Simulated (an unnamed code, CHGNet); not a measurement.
**Rock-salt SnTe (cubic form, which distorts at low temperature): properties by level of theory**

Reference values: lattice constant a 6.316 Å (measured, room temperature, not corrected to a static lattice; as tabulated in Maiti et al. (2022), arXiv:2109.01420); formation enthalpy -0.315 ± 0.004 eV/atom (measured, 298 K, copied from a table, unchecked, not corrected to a static lattice; as tabulated in Wang et al. (2021), doi:10.1038/s41598-021-94550-5).

```tsv
level (code)	lattice parameter a (Å)	enthalpy of formation (eV/atom)
CHGNet-r²SCAN	6.361	-0.288
PBE-D4 (unnamed code)	___	-0.288
B3LYP (VWN-RPA form) (unnamed code)	6.525	___
r²SCAN0 (unnamed code)	___	-0.332
```

Task: Some entries are withheld; supply them.

Result: 
- PBE-D4 (unnamed code), lattice parameter a (Å): 6.306
- B3LYP (VWN-RPA form) (unnamed code), enthalpy of formation (eV/atom): -0.366
- r²SCAN0 (unnamed code), lattice parameter a (Å): 6.354

Differences from the reference values (errors of the level alone only where the reference is corrected to a static lattice):

```json
[
 {"level": "CHGNet-r²SCAN", "lattice constant a (%)": "+0.71", "formation enthalpy (eV/atom)": "+0.027"},
 {"level": "PBE-D4", "lattice constant a (%)": "-0.16", "formation enthalpy (eV/atom)": "+0.027"},
 {"level": "B3LYP (VWN-RPA form)", "lattice constant a (%)": "+3.31", "formation enthalpy (eV/atom)": "-0.051"},
 {"level": "r²SCAN0", "lattice constant a (%)": "+0.60", "formation enthalpy (eV/atom)": "-0.017"}
]
```

Nearest: lattice constant a, not ranked (reference at room or unstated temperature); formation enthalpy, not ranked (one source).

Machine-learned potentials (CHGNet-r²SCAN) are trained on DFT data: a solid inside that data is no test of them.

Caveats: a distance lies near a switch of the dispersion term, which can move the cell (PBE-D4); symmetry holds this phase in the static calculation, where it need not be a minimum (PBE-D4, B3LYP (VWN-RPA form), r²SCAN0); the cell's volume is over a tenth larger than the measured one, in the same rock-salt phase: the level's own overestimate (B3LYP (VWN-RPA form)); the formation enthalpy is taken against trigonal tellurium relaxed at the same level, whose chains lie too far apart without a dispersion term, so its difference from the reference value partly reflects the element and not SnTe alone (B3LYP (VWN-RPA form), to a lesser degree r²SCAN0). The unnamed code's density-functional and Hartree–Fock values are scalar-relativistic unless marked +SOC, with PAW data made under PBE.

Differences are worked out from the printed values.
